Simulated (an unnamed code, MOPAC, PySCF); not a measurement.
Reaction (SMILES): CSC → SCC

Wanted: isomerisation energy (enthalpy at 298 K), in kcal/mol. Terms: no dispersion term unless named; non-relativistic; no spin-orbit coupling. Ab initio and DFT rows: single points at B3LYP-D3(BJ) geometries (unnamed code), with unscaled harmonic terms from B3LYP/6-31G* at its own minima. Semi-empirical rows: MOPAC heats of formation at their own minima for 298 K.

```tsv
species	coefficient	E at BP86/def2-SVP (PySCF), Eh	E at wB97M-V/def2-TZVPD (unnamed code), Eh	H(298 K) - E, kcal/mol	heat of formation at PM6 (MOPAC), kcal/mol
CSC	-1	-477.86263	-477.97595	51.55	-5.23
CCS	+1	-477.86568	-477.97757	50.83	-10.23
```

Measured values: G2/97 table in ASE (Curtiss et al.); they hold spin-orbit and core effects, anharmonicity and other conformers.  Value to compare with, the measured value: -2.2 kcal/mol. 1 Eh = 627.5095 kcal/mol.

Work the quantity out at each level, and compare with the measured value.


- BP86/def2-SVP: the sum of coefficient times E is -0.00305 Eh, or -1.91 kcal/mol; the thermal terms add -0.72. Result: -2.6 kcal/mol. Its error against the measured value is -0.4 kcal/mol.
- wB97M-V/def2-TZVPD: the sum of coefficient times E is -0.00162 Eh, or -1.02 kcal/mol; the thermal terms add -0.72. Result: -1.7 kcal/mol. Its error against the measured value is 0.5 kcal/mol.
- PM6: the sum of coefficient times heat of formation is -5.00 kcal/mol; it needs no thermal term. Its error against the measured value is -2.8 kcal/mol.
